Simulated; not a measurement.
bcc Fe, treated with LDA (PAW).

Numerical settings: plane-wave cutoff 500 eV, 4×4×4 k mesh, Fermi–Dirac smearing 0.1 eV, cell of 54 sites, scalar-relativistic PAW data made under PBE.

**Question.** What does this level give for the vacancy formation energy and vacancy formation energy before relaxation?

**Answer.** 
- vacancy formation energy: 2.40 eV
- vacancy formation energy before relaxation: 2.47 eV

Measured, for comparison: vacancy formation energy 2 ± 0.2 eV (no zero-point or thermal correction, monovacancy, our sources range from 1.53 to 2.00; as tabulated in Nandi et al. (2010), arXiv:0904.3859). Computed (rounded) less measured: vacancy formation energy not scored (sources differ).

Note: energies are extrapolated to zero smearing, and mesh and cell size move such values by some hundredths of an eV or more.

The computed numbers hold no vibrational or temperature effects.

Cost on a shared machine: very roughly 80 core-minutes.
